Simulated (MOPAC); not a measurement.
A run for MOPAC: PM7 on CHN (SMILES C#N).

```
PM7 1SCF PRECISE CHARGE=0 THREADS=1
CHN

C     -0.07734372 1    -0.54918415 1     3.42180616 1
N     -0.11256096 1    -0.76755802 1     4.54661485 1
H     -0.04446972 1    -0.34468306 1     2.37381701 1
```

Output:

```
*******************************************************************************
 **                                                                           **
 **                              MOPAC v23.2.5                                **
 **                                                                           **
 *******************************************************************************
 ** MOPAC's Digital Object Identifier: https://doi.org/10.5281/zenodo.6511958 **
 **                                                                           **
 ** Please cite the open-source release paper for use of this MOPAC version:  **
 ** J. E. Moussa and J. J. P. Stewart (2026)                                  **
 ** MOPAC: An open-source semiempirical molecular orbital program             **
 ** J. Open Source Softw., 11(119), 8025, https://doi.org/10.21105/joss.08025 **
 *******************************************************************************

                              PM7 CALCULATION RESULTS

 *******************************************************************************
 *  PM7        - The PM7 Hamiltonian to be used
 *
 *
 *
 *                 CHARGE ON SYSTEM = 0
 *
 *
 *
 *  PRECISE    - TIGHTER CRITERIA TO BE USED
 *  1SCF       - DO 1 SCF AND THEN STOP
 *  THREADS=1  - MULTI-THREADING NOT USED
 *  T=         - A TIME OF 172800.0 SECONDS REQUESTED
 *  DUMP=N     - RESTART FILE WRITTEN EVERY 7200.0 SECONDS REQUESTED
 *******************************************************************************
PM7 1SCF PRECISE CHARGE=0 THREADS=1
 CHN

   ATOM   CHEMICAL          X               Y               Z
  NUMBER   SYMBOL      (ANGSTROMS)     (ANGSTROMS)     (ANGSTROMS)

     1       C         -0.07734372  *  -0.54918415  *   3.42180616  *
     2       N         -0.11256096  *  -0.76755802  *   4.54661485  *
     3       H         -0.04446972  *  -0.34468306  *   2.37381701  *



          CARTESIAN COORDINATES

    NO.       ATOM           X           Y           Z

     1         C         -0.0773     -0.5492      3.4218
     2         N         -0.1126     -0.7676      4.5466
     3         H         -0.0445     -0.3447      2.3738

 General Reference for PM7:
 "Optimization of Parameters for Semiempirical Methods VI: More Modifications to the
 NDDO Approximations and Re-optimization of Parameters", J. J. P. Stewart, J. Mol. Mod., 1:32, 19 (2013)
 https://link.springer.com/article/10.1007/s00894-012-1667-x

           Empirical Formula: C H N  =     3 atoms



      MOLECULAR POINT GROUP   :   C*v


      RHF CALCULATION, NO. OF DOUBLY OCCUPIED LEVELS = 5


 -------------------------------------------------------------------------------
 PM7 1SCF PRECISE CHARGE=0 THREADS=1
 CHN



     1SCF WAS SPECIFIED, SO BFGS WAS NOT USED
     SCF FIELD WAS ACHIEVED


                              PM7 CALCULATION
                                                       MOPAC v23.2.5 Linux




          FINAL HEAT OF FORMATION =         30.09373 KCAL/MOL =     125.91215 KJ/MOL


          COSMO AREA              =         61.03 SQUARE ANGSTROMS
          COSMO VOLUME            =         43.59 CUBIC ANGSTROMS

          IONIZATION POTENTIAL    =         13.742158 EV
          HOMO LUMO ENERGIES (EV) =        -13.742  0.982
          NO. OF FILLED LEVELS    =          5
          MOLECULAR WEIGHT        =         27.0256         POINT GROUP:  C*v

          MOLECULAR DIMENSIONS (Angstroms)

            Atom       Atom       Distance
            H     3    N     2     2.21461
            C     1    N     2     0.00053
            H     3    C     1     0.00000


          SCF CALCULATIONS        =          1





   ATOM   CHEMICAL          X               Y               Z
  NUMBER   SYMBOL      (ANGSTROMS)     (ANGSTROMS)     (ANGSTROMS)

     1       C         -0.07734372  *  -0.54918415  *   3.42180616  *
     2       N         -0.11256096  *  -0.76755802  *   4.54661485  *
     3       H         -0.04446972  *  -0.34468306  *   2.37381701  *

                             CARTESIAN COORDINATES

   1    C       -0.077343720    -0.549184150     3.421806160
   2    N       -0.112560960    -0.767558020     4.546614850
   3    H       -0.044469720    -0.344683060     2.373817010


           Empirical Formula: C H N  =     3 atoms



      MOLECULAR POINT GROUP   :   C*v


                  EIGENVALUES
 -35.42920 -20.83942 -14.10125 -14.10124 -13.74216   0.98196   0.98197   3.96989
   5.67521


              NET ATOMIC CHARGES AND DIPOLE CONTRIBUTIONS

  ATOM NO.   TYPE          CHARGE      No. of ELECS.   s-Pop       p-Pop
    1          C          -0.003340        4.0033     1.15194     2.85140
    2          N          -0.212401        5.2124     1.82543     3.38697
    3          H           0.215742        0.7843     0.78426
 DIPOLE           X         Y         Z       TOTAL
 POINT-CHG.     0.070     0.435    -2.234     2.277
 HYBRID         0.016     0.102    -0.524     0.534
 SUM            0.086     0.537    -2.757     2.810


          ATOMIC ORBITAL ELECTRON POPULATIONS

     Atom    s        px        py        pz
    1  C   1.15194   0.93209   0.93406   0.98524
    2  N   1.82543   1.06813   1.07465   1.24419
    3  H   0.78426

 **********************
 *                    *
 * JOB ENDED NORMALLY *
 *                    *
 **********************




 == MOPAC DONE ==
```

The run finished.

Cost: about 0.020 core-seconds (a rough figure).
